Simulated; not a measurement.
For chalcopyrite ZnSiP₂, BLYP (plane waves, PAW) gives:

lattice parameter a: 5.505 Å
c axis length: 10.701 Å
bulk modulus B0: 72.3 GPa
cohesive energy: 2.98 eV/atom
band gap: 1.63 eV

What does r²SCAN (plane waves, PAW) give for the same quantities?


- lattice constant a: 5.377 Å (decreases by 2.3 %)
- lattice parameter c: 10.468 Å (falls by 2.2 %)
- bulk modulus: 93.6 GPa (grows by 29 %)
- cohesive energy: 3.63 eV/atom (increases by 0.65 eV/atom)
- band gap: 1.56 eV (decreases by 0.07 eV)

For comparison: lattice constant a 5.399 Å (measured, 293 K, no zero-point or thermal correction; as tabulated in Martinez et al. (2015), arXiv:1506.05371); lattice parameter c 10.450 Å (measured, 293 K, no zero-point or thermal correction; as tabulated in Martinez et al. (2015), arXiv:1506.05371); band gap 2.1 eV (measured, temperature not stated, not corrected to a static lattice, single crystal, optical, sources range from 2.07 to 2.30; as tabulated in Martinez et al. (2015), arXiv:1506.05371).

Changes are worked out from the printed values.

Unless a cell is named, each level is at its own relaxed cell (BLYP 20.27, r²SCAN 18.92 Å³/atom).

Density-functional gaps are differences of (generalised) Kohn–Sham levels.

The program's density-functional and Hartree–Fock values are scalar-relativistic unless marked +SOC, with PAW data made under PBE.
